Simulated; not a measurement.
# The cluster ZnCl₃−: a short trajectory

Aim: follow the cluster ZnCl₃− for 15 steps with a Nosé-Hoover thermostat (1000 K) and see how far bonds stretch and how energy moves between motion and potential.

Computed with an electronic-structure code, Gaussian basis. Level: BLYP/def2-SVP with D4 dispersion.

### 1 The geometry

The geometry comes from an earlier relaxation with PBE-D4/def2-SVPD; it is a stationary point.

4 atoms, charge -1, spin multiplicity 1.

Atoms are counted from 1 here; the program's logs count them from 0.

Bond lengths: Zn1–Cl2 2.242 Å, Zn1–Cl3 2.242 Å, Zn1–Cl4 2.242 Å. Angles: Cl2–Zn1–Cl3 120.0°, Cl2–Zn1–Cl4 120.0°, Cl3–Zn1–Cl4 120.0°.

### 2 The run

in.yaml

```yaml
crystal:
  periodic: [false, false, false]
  atoms:
    - {symbol: Zn, position_ang: [-0.000163, 0.000052, 0.000073]}
    - {symbol: Cl, position_ang: [1.948307, -0.633502, -0.909775]}
    - {symbol: Cl, position_ang: [-1.888733, -1.087067, -0.526369]}
    - {symbol: Cl, position_ang: [-0.059410, 1.720528, 1.436072]}
basis:
  gaussian: {orbitals: def2-SVP}
total_charge: -1
hamiltonian: {xc: {name: BLYP}, dispersion: d4}
md: {timestep: 0.5 fs, n_steps: 15, ensemble: nvt_nose_hoover, temperature: 1000, initial_velocities: maxwell_boltzmann, seed: 387}
scf: {omitted_lower_state_checks: [starts]}
```

Run with:

```
$ dft run in.yaml --threads 4 --pin off --events-out ev --progress --plain --max-ram 3916MiB
```

Output, shortened:

```text
Functional definition: BLYP
  name "BLYP"
  cite "Becke, Phys. Rev. A 38, 3098 (1988) doi:10.1103/PhysRevA.38.3098"
  cite "Lee, Yang & Parr, Phys. Rev. B 37, 785 (1988) doi:10.1103/PhysRevB.37.785"
[...]
943 factors; their error is unknown
[...]
mean field -85976.94157269 eV, -3159.5943255321 hartree, gradient 3.6e-6 eV, S^2 0.000000; 0 other end points of the search recorded, 0 dependent functions left out
[...]
reference -85976.94187156 eV, -3159.5943365156 hartree; 41, 41 occupied and 44, 44 virtual orbitals, 943 factors
md step     0: t =     0.00 fs  T =  1000.0 K  F+E_penalty+E_count = -85977.21530819 eV  E_kin = 0.258520 eV  conserved = -85976.95678819 eV  (25 SCF iters)
[...]
md step     4: t =     2.00 fs  T =   988.1 K  F+E_penalty+E_count = -85977.21222902 eV  E_kin = 0.255441 eV  conserved = -85976.95678799 eV  (27 SCF iters)
[...]
md step     8: t =     4.00 fs  T =   953.6 K  F+E_penalty+E_count = -85977.20329792 eV  E_kin = 0.246515 eV  conserved = -85976.95678637 eV  (27 SCF iters)
[...]
md step    12: t =     6.00 fs  T =   898.4 K  F+E_penalty+E_count = -85977.18901417 eV  E_kin = 0.232246 eV  conserved = -85976.95678310 eV  (27 SCF iters)
[...]
md step    14: t =     7.00 fs  T =   864.0 K  F+E_penalty+E_count = -85977.18012084 eV  E_kin = 0.223367 eV  conserved = -85976.95678095 eV  (26 SCF iters)
[...]
md step    15: t =     7.50 fs  T =   845.4 K  F+E_penalty+E_count = -85977.17529421 eV  E_kin = 0.218550 eV  conserved = -85976.95677976 eV  (13 SCF iters)
Total energy: -85977.17559382 eV, -3159.6029256502 hartree
Atom 0 at    -0.028713     0.010242    -0.019505 Å, force     0.929331     0.260990     0.149855 eV/Å
Atom 1 at     1.979072    -0.665857    -0.921969 Å, force    -0.419977     0.180206     0.183295 eV/Å
Atom 2 at    -1.851464    -1.074721    -0.502806 Å, force    -0.541045    -0.305657    -0.171133 eV/Å
Atom 3 at    -0.074789     1.721743     1.460810 Å, force     0.031691    -0.135539    -0.162017 eV/Å
Dipole moment:    -0.103007    -0.002802    -0.029378 e Å
Checks for a lower state left out: starts
```

Wall time 22 s (4 threads of Intel Xeon at 2.50GHz, shared host).

### 3 Frames and traces

Step by step, with energies from the first frame:

```
time (fs)  T (K)  potential (meV)  conserved (meV)  Zn1–Cl3 (Å)
      0.0   1000              0.0             0.00        2.242
      0.5    999              0.2             0.00        2.237
      1.0    997              0.8             0.00        2.233
      1.5    993              1.7             0.00        2.228
      2.0    988              3.1             0.00        2.223
      2.5    982              4.8             0.00        2.219
      3.0    974              6.8             0.00        2.214
      3.5    964              9.3             0.00        2.210
      4.0    954             12.0             0.00        2.205
      4.5    942             15.1             0.00        2.201
      5.0    928             18.5             0.00        2.197
      5.5    914             22.3             0.00        2.192
      6.0    898             26.3             0.00        2.188
      6.5    882             30.6             0.01        2.184
      7.0    864             35.2             0.01        2.180
      7.5    845             40.0             0.01        2.176
```

Positions (Å) and forces (eV/Å) at 7.5 fs:

```xyz
4

Zn   -0.029    0.010   -0.020    0.929    0.261    0.150
Cl    1.979   -0.666   -0.922   -0.420    0.180    0.183
Cl   -1.851   -1.075   -0.503   -0.541   -0.306   -0.171
Cl   -0.075    1.722    1.461    0.032   -0.136   -0.162
```

### 4 Results

```
                              quantity                          value
                                length             15 steps of 0.5 fs
     temperature, first and last frame                    1000, 845 K
              temperature, second half  mean 903 K, from 845 to 954 K
                swing of the potential                         40 meV
largest change of the conserved energy                       0.01 meV
                      range of Zn1–Cl3               2.176 to 2.242 Å
```

What this shows: The conserved energy moves by 0.01 meV, 0.0 % of the potential's swing, so the step is short enough for this stretch. Zn1–Cl3 swings most, by 0.07 Å; no bond breaks. A run of 8 fs gives no averages.
